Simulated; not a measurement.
# CHAl+ (quartet): correlated methods under varied settings

Aim: run CHAl+ (quartet) at one geometry under a spread of methods and options, and see what each costs and gives.

Program: an electronic-structure code, Gaussian basis. Level of theory: the settings change from run to run. These are calculated values, not measurements.

22 further runs of the same task are left out: 4 that didn't finish, 18 set aside as unsound or not needed.

### 1 The system

The geometry is a PBE0/def2-TZVP stationary point (not a proven minimum) of the parent state, kept for this charge and spin.

3 atoms, charge 1, spin multiplicity 4.

Atoms are counted from 1 here; the program's logs count them from 0.

Bond lengths: Al1–C2 1.916 Å, Al1–H3 1.601 Å. Angles: C2–Al1–H3 180.0°.

### 2 CASSCF(5,4)/def2-mTZVP

Input file in.yaml:

```yaml
crystal:
  periodic: [false, false, false]
  atoms:
    - {symbol: Al, position_ang: [0.000000, 0.000000, 0.105100]}
    - {symbol: C, position_ang: [0.000000, 0.000000, -1.811100]}
    - {symbol: H, position_ang: [0.000000, 0.000000, 1.706000]}
basis:
  gaussian: {orbitals: def2-mTZVP}
total_charge: 1
magnetization: {spin_polarized: false, initial_magnetization: 3}
correlation: {active_space: {window: {electrons: 5, orbitals: 4}, states: [{multiplicity: 4, weights: [1, 1, 0.5, 1]}]}}
accuracy: high
scf: {lower_state_search: off}
output: {forces: true}
```

Launch:

```
$ dft run in.yaml --threads 1 --pin off --events-out ev --progress --plain --max-ram 2393MiB
```

The log of the run:

```text
Functional definition: HF
  name "HF"
  cite "Fock, Z. Phys. 61, 126 (1930) doi:10.1007/BF01340294"
  parent pbe
  exchange = exact_x
  correlation = 0
these checks for a lower state are left out or cut short: stability, starts, cluster_reference, orbital_swaps, neighbouring_geometries, increment
767 factors; integrals over basis functions are off by at most 3.2e-9 eV
mean field evaluation 1: about -7614.7764 eV, gradient 1.8e1 eV
mean field evaluation 2: about -7614.8445 eV, gradient 1.8e1 eV
mean field evaluation 4: about -7617.5602 eV, gradient 4.8e0 eV
mean field evaluation 8: about -7617.9200 eV, gradient 9.3e-1 eV
mean field evaluation 16: about -7617.9402 eV, gradient 5.4e-9 eV
mean field -7617.94023200 eV, -279.9541399006 hartree, gradient 2.1e-8 eV, S^2 3.750000; 0 other end points of the search recorded, 0 dependent functions left out
reference -7617.94023200 eV, -279.9541399006 hartree; 11, 8 occupied and 33, 36 virtual orbitals, 767 factors
state -7615.53993011 eV, -279.8659304333 hartree
state -7610.17727878 eV, -279.6688566319 hartree
state -7609.19517398 eV, -279.6327649460 hartree
state -7609.19517398 eV, -279.6327649460 hartree
an earlier search ended where averaged states of different weights were degenerate, so these states were given the mean of their weights and the orbitals were optimised with it
the calculation of the forces begins
Total energy: -7611.28856282 eV, -279.7096955669 hartree
Atom 0 at     0.000000     0.000000     0.105100 Å, force    -0.000000    -0.000000    -5.163097 eV/Å
Atom 1 at     0.000000     0.000000    -1.811100 Å, force     0.000000     0.000000     2.912992 eV/Å
Atom 2 at     0.000000     0.000000     1.706000 Å, force     0.000000     0.000000     2.250105 eV/Å
Dipole moment:     0.000000     0.000000     1.401381 e Å
Checks for a lower state left out: stability, starts, cluster_reference, orbital_swaps, neighbouring_geometries, increment
```

Run time: 1.5 s. Hardware: 1 thread of Arm Neoverse V1, shared host.

From the report: 4 determinants; active occupations (of the averaged states) 1.29, 1.29, 1.21, 1.21.

### 3 HF/aug-cc-pVDZ

Input file in.yaml:

```yaml
crystal:
  periodic: [false, false, false]
  atoms:
    - {symbol: Al, position_ang: [0.000000, 0.000000, 0.105100]}
    - {symbol: C, position_ang: [0.000000, 0.000000, -1.811100]}
    - {symbol: H, position_ang: [0.000000, 0.000000, 1.706000]}
basis:
  gaussian: {orbitals: aug-cc-pVDZ}
total_charge: 1
magnetization: {spin_polarized: true, initial_magnetization: 3}
hamiltonian: {xc: hf}
accuracy: high
scf: {lower_state_search: full}
output: {forces: true, orbitals: {seedname: orbitals}}
```

Same command.

The log of the run, cut to the lines that bear on the results:

```text
Functional definition: HF
  name "HF"
  cite "Fock, Z. Phys. 61, 126 (1930) doi:10.1007/BF01340294"
  parent pbe
[...]
1045 factors; integrals over basis functions are off by at most 3.7e-9 eV
[...]
mean field -7617.87130925 eV, -279.9516070363 hartree, gradient 2.5e-8 eV, S^2 3.753263; 4 other end points of the search recorded, 0 dependent functions left out
[...]
reference -7617.87130925 eV, -279.9516070363 hartree; 11, 8 occupied and 48, 51 virtual orbitals, 1045 factors
Total energy: -7617.87130925 eV, -279.9516070363 hartree
Atom 0 at     0.000000     0.000000     0.105100 Å, force     0.000000     0.000000    -0.305713 eV/Å
Atom 1 at     0.000000     0.000000    -1.811100 Å, force    -0.000000    -0.000000     1.165404 eV/Å
Atom 2 at     0.000000     0.000000     1.706000 Å, force     0.000000    -0.000000    -0.859691 eV/Å
Dipole moment:    -0.000000    -0.000000     0.469889 e Å
```

Run time: 2.2 s. Hardware: 1 thread of Arm Neoverse V1, shared host.

From the report: ⟨S²⟩ of the determinant 3.753 (pure quartet: 3.75).

### 4 CCSD on UHF/6-31G

Input file in.yaml:

```yaml
crystal:
  periodic: [false, false, false]
  atoms:
    - {symbol: Al, position_ang: [0.000000, 0.000000, 0.105100]}
    - {symbol: C, position_ang: [0.000000, 0.000000, -1.811100]}
    - {symbol: H, position_ang: [0.000000, 0.000000, 1.706000]}
basis:
  gaussian: {orbitals: 6-31G}
total_charge: 1
magnetization: {spin_polarized: true, initial_magnetization: 3}
correlation: {method: ccsd, electrons: all}
accuracy: high
```

Same command.

The log of the run, cut to the lines that bear on the results:

```text
Functional definition: HF
  name "HF"
  cite "Fock, Z. Phys. 61, 126 (1930) doi:10.1007/BF01340294"
  parent pbe
[...]
523 factors; integrals over basis functions are off by at most 4.0e-9 eV
[...]
mean field -7616.71309902 eV, -279.9090435954 hartree, gradient 4.3e-8 eV, S^2 3.752393; 0 other end points of the search recorded, 0 dependent functions left out
reference -7616.71309902 eV, -279.9090435954 hartree; 11, 8 occupied and 13, 16 virtual orbitals, 523 factors
second order -1.59148187 eV of doubles, -0.00000000 eV of singles
cycle   1  -1.91159566 eV  change   -3.2e-1 eV  update   6.1e-2
[...]
cycle  23  -2.13312353 eV  change  -6.8e-10 eV  update   1.4e-9
Total energy: -7618.84622255 eV, -279.9874344391 hartree
```

Wall time 0.84 s (1 thread of Arm Neoverse V1, shared host).

From the report: ⟨S²⟩ of the determinant 3.752 (pure quartet: 3.75); correlation -2.1331 eV; T1 0.016; largest double amplitude 0.07.

### 5 NEVPT4(SD)(3,8)/6-31G

in.yaml: that of step 4 with these lines changed.

```diff
@@ -9,4 +9,4 @@
 total_charge: 1
-magnetization: {spin_polarized: true, initial_magnetization: 3}
-correlation: {method: ccsd, electrons: all}
-accuracy: high
+magnetization: {spin_polarized: false, initial_magnetization: 3}
+correlation: {method: fic_nevpt4_sd, electrons: valence, active_space: {window: {electrons: 3, orbitals: 8}}}
+scf: {lower_state_search: off}
```

The command is unchanged.

The log of the run, cut to the lines that bear on the results:

```text
Functional definition: HF
  name "HF"
  cite "Fock, Z. Phys. 61, 126 (1930) doi:10.1007/BF01340294"
  parent pbe
[...]
297 factors; integrals over basis functions are off by at most 1.3e-4 eV
[...]
mean field -7616.68611170 eV, -279.9080518297 hartree, gradient 3.8e-6 eV, S^2 3.750000; 0 other end points of the search recorded, 0 dependent functions left out
reference -7616.68611170 eV, -279.9080518297 hartree; 11, 8 occupied and 13, 16 virtual orbitals, 297 factors
state -7617.03351353 eV, -279.9208186114 hartree
state -7617.03351353 eV, -279.9208186114 hartree; corrected -7618.63676546 eV, -279.9797370331 hartree
Total energy: -7618.63676546 eV, -279.9797370331 hartree
Checks for a lower state left out: stability, starts, cluster_reference, orbital_swaps, neighbouring_geometries, increment
```

Run time: 1.3 s. Hardware: 1 thread of Arm Neoverse V1, shared host.

From the report: 31 determinants; active occupations 0.99, 0.99, 0.99, 0.01, 0.01, 0.01, 0.00, 0.00.

### 6 NEVPT4(SD)(13,8)/6-31G

in.yaml: that of step 5 with these lines changed.

```diff
@@ -10,3 +10,2 @@
 magnetization: {spin_polarized: false, initial_magnetization: 3}
-correlation: {method: fic_nevpt4_sd, electrons: valence, active_space: {window: {electrons: 3, orbitals: 8}}}
-scf: {lower_state_search: off}
+correlation: {method: fic_nevpt4_sd, electrons: all, active_space: {window: {electrons: 13, orbitals: 8}, states: [{multiplicity: 4, weights: [0.5, 1]}]}}
```

Launched as before.

The log of the run, cut to the lines that bear on the results:

```text
Functional definition: HF
  name "HF"
  cite "Fock, Z. Phys. 61, 126 (1930) doi:10.1007/BF01340294"
  parent pbe
[...]
501 factors; integrals over basis functions are off by at most 1.2e-7 eV
[...]
mean field -7616.68621027 eV, -279.9080554522 hartree, gradient 3.8e-6 eV, S^2 3.750000; 0 other end points of the search recorded, 0 dependent functions left out
reference -7616.68621027 eV, -279.9080554522 hartree; 11, 8 occupied and 13, 16 virtual orbitals, 501 factors
state -7614.89071501 eV, -279.8420722184 hartree
state -7608.75961614 eV, -279.6167584906 hartree
state -7614.89071501 eV, -279.8420722184 hartree; corrected -7618.54191253 eV, -279.9762512525 hartree
state -7608.75961614 eV, -279.6167584906 hartree; corrected -7613.21319936 eV, -279.7804246552 hartree
state -7616.31828757 eV, -279.8945345423 hartree
state -7607.69082801 eV, -279.5774812514 hartree
state -7616.31828757 eV, -279.8945345423 hartree; corrected -7618.56774895 eV, -279.9772007232 hartree
state -7607.69082801 eV, -279.5774812514 hartree; corrected -7612.39688932 eV, -279.7504258145 hartree
state -7614.89071501 eV, -279.8420722184 hartree; corrected -7618.54191253 eV, -279.9762512525 hartree
state -7608.75961614 eV, -279.6167584906 hartree; corrected -7613.21319936 eV, -279.7804246552 hartree
[...]
WARN: 4 active orbitals are nearly empty or full. The corrections depend on them more than the energy does, and are more stable in an active space without them
Total energy: -7614.98943708 eV, -279.8457001876 hartree
```

Wall time 4.2 s (1 thread of Arm Neoverse V1, shared host).

From the report: 16 determinants; active occupations (of the averaged states) 2.00, 2.00, 2.00, 2.00, 1.67, 1.33, 1.00, 1.00. The report marks this result as in doubt.

### 7 BCCD on ROHF/def2-SVPD

Input file in.yaml:

```yaml
crystal:
  periodic: [false, false, false]
  atoms:
    - {symbol: Al, position_ang: [0.000000, 0.000000, 0.105100]}
    - {symbol: C, position_ang: [0.000000, 0.000000, -1.811100]}
    - {symbol: H, position_ang: [0.000000, 0.000000, 1.706000]}
basis:
  gaussian: {orbitals: def2-SVPD}
total_charge: 1
magnetization: {spin_polarized: false, initial_magnetization: 3}
correlation: {method: bccd, electrons: outside_noble_gas}
accuracy: high
scf: {omitted_lower_state_checks: [cluster_reference]}
```

Launched as before.

The log of the run, cut to the lines that bear on the results:

```text
Functional definition: HF
  name "HF"
  cite "Fock, Z. Phys. 61, 126 (1930) doi:10.1007/BF01340294"
  parent pbe
[...]
916 factors; integrals over basis functions are off by at most 3.4e-9 eV
[...]
mean field -7614.82253423 eV, -279.8395666208 hartree, gradient 1.9e-8 eV, S^2 3.750000; 0 other end points of the search recorded, 0 dependent functions left out
6 core orbitals not correlated: weight in the atoms' cores, before any rotation towards them, 1.000 or more for the frozen orbitals, at most 0.000 for the correlated occupied ones
reference -7614.82253423 eV, -279.8395666208 hartree; 5, 2 occupied and 41, 44 virtual orbitals, 916 factors
second order -2.69867956 eV of doubles, -0.02713543 eV of singles
cycle   1  -3.22034391 eV  change   -4.9e-1 eV  update   5.9e-2
[...]
cycle  25  -3.43264466 eV  change  -4.1e-10 eV  update  5.3e-10
Total energy: -7618.25517889 eV, -279.9657139853 hartree
Checks for a lower state left out: cluster_reference
```

Wall time 2.7 s (1 thread of Arm Neoverse V1, shared host).

From the report: correlation -3.4326 eV; largest double amplitude 0.06.

### 8 CCSDT on ROHF/6-31G

Input file in.yaml:

```yaml
crystal:
  periodic: [false, false, false]
  atoms:
    - {symbol: Al, position_ang: [0.000000, 0.000000, 0.105100]}
    - {symbol: C, position_ang: [0.000000, 0.000000, -1.811100]}
    - {symbol: H, position_ang: [0.000000, 0.000000, 1.706000]}
basis:
  gaussian: {orbitals: 6-31G}
total_charge: 1
magnetization: {spin_polarized: false, initial_magnetization: 3}
correlation: {method: ccsdt, electrons: outside_noble_gas}
scf: {lower_state_search: full}
```

The command is unchanged.

The log of the run, cut to the lines that bear on the results:

```text
Functional definition: HF
  name "HF"
  cite "Fock, Z. Phys. 61, 126 (1930) doi:10.1007/BF01340294"
  parent pbe
[...]
501 factors; integrals over basis functions are off by at most 1.2e-7 eV
[...]
mean field -7616.68621027 eV, -279.9080554522 hartree, gradient 3.8e-6 eV, S^2 3.750000; 5 other end points of the search recorded, 0 dependent functions left out
6 core orbitals not correlated: weight in the atoms' cores, before any rotation towards them, 1.000 or more for the frozen orbitals, at most 0.000 for the correlated occupied ones
reference -7616.68621027 eV, -279.9080554522 hartree; 5, 2 occupied and 13, 16 virtual orbitals, 501 factors
second order -1.47190115 eV of doubles, -0.01862898 eV of singles
cycle   1  -1.81902938 eV  change   -3.3e-1 eV  update   6.5e-2
[...]
cycle  18  -2.10608966 eV  change   -2.4e-7 eV  update   2.6e-7
Total energy: -7618.79229993 eV, -279.9854528195 hartree
```

Run time: 1.2 s. Hardware: 1 thread of Arm Neoverse V1, shared host.

From the report: correlation -2.1061 eV; T1 0.028; largest double amplitude 0.08.

### 9 CCSDTQ/STO-3G

in.yaml: that of step 8 with these lines changed.

```diff
@@ -7,6 +7,6 @@
 basis:
-  gaussian: {orbitals: 6-31G}
+  gaussian: {orbitals: STO-3G}
 total_charge: 1
 magnetization: {spin_polarized: false, initial_magnetization: 3}
-correlation: {method: ccsdt, electrons: outside_noble_gas}
-scf: {lower_state_search: full}
+hamiltonian: {xc: {name: B3LYP}}
+correlation: {method: ccsdtq, electrons: outside_noble_gas}
```

The command is unchanged.

The log of the run, cut to the lines that bear on the results:

```text
Functional definition: B3LYP
  name "B3LYP"
  cite "Stephens, Devlin, Chabalowski & Frisch, J. Phys. Chem. 98, 11623 (1994) doi:10.1021/j100096a001"
  cite "Becke, Phys. Rev. A 38, 3098 (1988) doi:10.1103/PhysRevA.38.3098"
  cite "Lee, Yang & Parr, Phys. Rev. B 37, 785 (1988) doi:10.1103/PhysRevB.37.785"
  cite "Vosko, Wilk & Nusair, Can. J. Phys. 58, 1200 (1980) doi:10.1139/p80-159"
[...]
239 factors; integrals over basis functions are off by at most 2.6e-8 eV
[...]
mean field -7545.58745868 eV, -277.2952245235 hartree, gradient 8.0e-7 eV, S^2 3.750000; 2 other end points of the search recorded, 0 dependent functions left out
6 core orbitals not correlated: weight in the atoms' cores, before any rotation towards them, 0.999 or more for the frozen orbitals, at most 0.001 for the correlated occupied ones
reference -7528.11013851 eV, -276.6529448540 hartree; 5, 2 occupied and 4, 7 virtual orbitals, 239 factors
second order -1.22065783 eV of doubles, -0.23730024 eV of singles
cycle   1  -1.65637180 eV  change   -2.0e-1 eV  update   7.6e-2
[...]
cycle  18  -1.98800577 eV  change    3.1e-7 eV  update   3.7e-7
Total energy: -7530.09814428 eV, -276.7260027186 hartree
```

It took 7 s on 1 thread of Arm Neoverse V1, shared host.

From the report: correlation -1.9880 eV; T1 0.037; largest double amplitude 0.10. The orbitals are Kohn-Sham ones, so correlation energy and T1 don't compare with those on Hartree-Fock orbitals.

### 10 CCSDT(Q)/cc-pVDZ

Input file in.yaml:

```yaml
crystal:
  periodic: [false, false, false]
  atoms:
    - {symbol: Al, position_ang: [0.000000, 0.000000, 0.105100]}
    - {symbol: C, position_ang: [0.000000, 0.000000, -1.811100]}
    - {symbol: H, position_ang: [0.000000, 0.000000, 1.706000]}
basis:
  gaussian: {orbitals: cc-pVDZ, fitting: {mean_field: def2-universal-jkfit}}
total_charge: 1
magnetization: {spin_polarized: true, initial_magnetization: 3}
hamiltonian: {xc: {name: B3LYP}}
correlation: {method: ccsdt_q, electrons: valence}
output: {forces: true}
```

The command is unchanged.

The log of the run, cut to the lines that bear on the results:

```text
Functional definition: B3LYP
  name "B3LYP"
  cite "Stephens, Devlin, Chabalowski & Frisch, J. Phys. Chem. 98, 11623 (1994) doi:10.1021/j100096a001"
  cite "Becke, Phys. Rev. A 38, 3098 (1988) doi:10.1103/PhysRevA.38.3098"
  cite "Lee, Yang & Parr, Phys. Rev. B 37, 785 (1988) doi:10.1103/PhysRevB.37.785"
  cite "Vosko, Wilk & Nusair, Can. J. Phys. 58, 1200 (1980) doi:10.1139/p80-159"
[...]
221 factors; integrals over basis functions are off by at most 3.9e-1 eV
[...]
mean field -7636.44444401 eV, -280.6341571496 hartree, gradient 8.3e-6 eV, S^2 3.752105; 2 other end points of the search recorded, 0 dependent functions left out
6 core orbitals not correlated: weight in the atoms' cores, before any rotation towards them, 1.000 or more for the frozen orbitals, at most 0.000 for the correlated occupied ones
reference -7617.42845260 eV, -279.9353323547 hartree; 5, 2 occupied and 26, 29 virtual orbitals, 221 factors
second order -2.89572743 eV of doubles, -0.18951275 eV of singles
cycle   1  -3.50390258 eV  change   -4.2e-1 eV  update   6.2e-2
[...]
cycle  16  -3.79908327 eV  change    2.4e-7 eV  update   8.5e-7
perturbative correction -0.00597483 eV, -0.0002195708 hartree
[...]
Total energy: -7621.23351070 eV, -280.0751656605 hartree
Atom 0 at     0.000000     0.000000     0.105100 Å, force     0.000000     0.000000     0.066784 eV/Å
Atom 1 at     0.000000     0.000000    -1.811100 Å, force     0.000000    -0.000000     0.522829 eV/Å
Atom 2 at     0.000000     0.000000     1.706000 Å, force     0.000000     0.000000    -0.589613 eV/Å
Dipole moment:    -0.000000    -0.000000     0.448848 e Å
```

It took 33 s on 1 thread of Arm Neoverse V1, shared host; peak memory 0.42 GiB.

From the report: ⟨S²⟩ of the determinant 3.752 (pure quartet: 3.75); correlation -3.8051 eV; T1 0.024; largest double amplitude 0.07. The orbitals are Kohn-Sham ones, so correlation energy and T1 don't compare with those on Hartree-Fock orbitals.

### 11 All runs side by side

Where basis and cores are those of an earlier FCI/6-31G run (-7618.7959 eV), and the state is the same kind, the miss against it is given. † marks a result that the program doubts.

```tsv
level	correlated	functions	energy (eV)	from FCI (meV)	time
CASSCF(5,4)/def2-mTZVP (mean of several states)		44	-7611.2886		1.5 s
HF/aug-cc-pVDZ		59	-7617.8713		2.2 s
CCSD on UHF/6-31G	all	24	-7618.8462		0.84 s
NEVPT4(SD)(3,8)/6-31G	valence	24	-7618.6368		1.3 s
NEVPT4(SD)(13,8)/6-31G (mean of several states) †	all	24	-7614.9894		4.2 s
BCCD on ROHF/def2-SVPD	outside noble gas	52	-7618.2552		2.7 s
CCSDT on ROHF/6-31G	outside noble gas	24	-7618.7923	3.6	1.2 s
CCSDTQ/STO-3G (on B3LYP orbitals)	outside noble gas	15	-7530.0981		7 s
CCSDT(Q)/cc-pVDZ (on B3LYP orbitals)	valence	37	-7621.2335		33 s
```

### 12 Results

| quantity | value |
| --- | --- |
| runs | 9 |
| quickest | CCSD on UHF/6-31G, 0.84 s |
| slowest | CCSDT(Q)/cc-pVDZ (on B3LYP orbitals), 33 s |

Total energies in different bases, with other cores or another treatment of relativity can't be set against each other. CCSDT(Q)/cc-pVDZ (on B3LYP orbitals) took 39 times as long as CCSD on UHF/6-31G; the jobs differ in more than the method.
